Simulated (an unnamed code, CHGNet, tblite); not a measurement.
**Ladder of methods for the lattice constant a of 2H WS₂**

Reference value: 3.153 Å (measured, 300 K, no zero-point or thermal correction; as tabulated in arXiv:1605.07067).

```csv
level (code),value (Å),difference (%)
GFN1-xTB (tblite),3.194,+1.30
CHGNet 0.3.0,3.186,+1.05
LDA (unnamed code),3.127,-0.82
PBE (unnamed code),3.188,+1.11
PBE+SOC (unnamed code),3.187,+1.08
PBE-D3(BJ) (unnamed code),3.154,+0.03
PBE-D4 (unnamed code),3.156,+0.10
r²SCAN (unnamed code),3.182,+0.92
r²SCAN+SOC (unnamed code),3.181,+0.89
r²SCAN+rVV10 (unnamed code),3.170,+0.54
HSE06-D3(BJ) (unnamed code),3.120,-1.05
PBE0-D4 (unnamed code),3.129,-0.76
```

Leaving aside CHGNet 0.3.0 (doubt noted below): The reference is not for a static lattice or low temperature, so close values are not ranked against it. Off by more than 1.25 %, or 1.75 % on the side where a correction would as a rule narrow the miss (bounds picked here): GFN1-xTB (+1.30 %).

The reference isn't brought to a static lattice, while the calculations are for one, so the differences are not the levels' errors alone. The crystal itself was run without spin with LDA, PBE, PBE-D3(BJ), PBE-D4, r²SCAN; a magnetic state was not tried in these runs. Density-functional levels without +SOC have no spin–orbit coupling. GFN1-xTB: the method was fitted mainly to molecules. GFN1-xTB: the run uses a supercell at the zone centre in place of a k mesh. CHGNet 0.3.0: the cell has another shape than the first-principles one, perhaps another minimum in the same group. CHGNet 0.3.0: the cell moved over 20 % in volume from its start. LDA: LDA has no dispersion term either, though it tends to give short spacings of layers, chains or molecules. PBE, PBE+SOC, r²SCAN, r²SCAN+SOC: for a layered or molecular solid the relaxed cell lies over 5 % above the published volume, where the minimum can be shallow. PBE, PBE+SOC, r²SCAN, r²SCAN+SOC: the cell comes from a level without a dispersion term, which matters for the spacing of layers, chains or molecules. Cutoffs and k meshes differ between the levels. The unnamed code's density-functional and Hartree–Fock values are scalar-relativistic unless marked +SOC, with PAW data made under PBE.

Machine-learned potentials (CHGNet 0.3.0) are trained on DFT data: a solid inside that data is no test of them.

Differences are worked out from the printed values.

The unnamed code is a program for electronic structure.
